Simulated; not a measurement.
W, first-principles data

W:
Space group Im-3m (No. 229); a = b = c = 3.1544 Å, α = β = γ = 90.00°

```csv
atom,site,symmetry,x,y,z
W,2a,m-3m,0.0000,0.0000,0.0000
```
(The calculation used a cell of 1 atom; values per cell refer to that cell.)

Space group Im-3m (No. 229), bcc (W type); conventional cell a = 3.1544 Å, b = 3.1544 Å, c = 3.1544 Å, α = 90.00°, β = 90.00°, γ = 90.00°.

Method: PBEsol (plane waves, PAW). Structure relaxed to zero pressure with the same functional. Other levels are named where they apply.

Cell and energy:

```yaml
volume_per_atom: 15.69 Å³
density: 19.45 g/cm³
```

Electronic structure:

```yaml
electronic_character: metallic (no gap)
Density of states at the Fermi level: 0.42 states/eV per atom (mean over ±0.08 eV)
```

Mechanics:

```yaml
Bulk modulus (Birch–Murnaghan fit): 324 GPa
Pressure derivative B′: 4.1
Elastic constants (relaxed ions, GPa): C11 = 548, C12 = 210, C44 = 150
mechanical_stability: stable (all eigenvalues of C positive)
hill_bulk_and_shear_moduli: 323 and 157 GPa
Young's modulus: 405 GPa
Poisson's ratio: 0.29
debye_temperature_from_the_elastic_constants: 377 K
```

Measured values beside these (the calculation is for a static lattice, so differences also hold thermal and zero-point effects unless the basis says static lattice):

```tsv
quantity	measured	PBEsol	basis and source
a (Å)	3.160	3.154	static lattice; 0 K; static lattice: zero-point anharmonic expansion removed; as given in Daniel Mejia-Rodriguez, S. B. Trickey, Physical review. B. (2018), arXiv:1807.09216
B₀ (GPa)	312	324	static lattice; 0 K; zero-point energy and finite temperature contributions removed; as given in Vázquez-Parga, Fernández-Martínez, Viñes, J. Chem. Theory Comput. (2023), doi:10.1021/acs.jctc.3c00612
C11 (GPa)	533	548	0 K or low temperature; 0 K; extrapolated to 0 K; zero-point effects included; as given in Rui Wang, Xiaoxiao Ma, Linfeng Zhang et al., Physical Review Materials (2022), arXiv:2209.12322
C12 (GPa)	205	210	0 K or low temperature; 0 K; extrapolated to 0 K; zero-point effects included; as given in Rui Wang, Xiaoxiao Ma, Linfeng Zhang et al., Physical Review Materials (2022), arXiv:2209.12322
C44 (GPa)	163	150	0 K or low temperature; 0 K; extrapolated to 0 K; zero-point effects included; as given in Rui Wang, Xiaoxiao Ma, Linfeng Zhang et al., Physical Review Materials (2022), arXiv:2209.12322
```

The PBEsol relaxation kept the symmetry of its start. No spin polarisation was allowed. As this level gives no gap, shear constants depend on the k-mesh and smearing (Fermi–Dirac, 0.1 eV here). Spin–orbit coupling is left out wherever it is not named.

Potentials: the later of the program's two PAW sets.
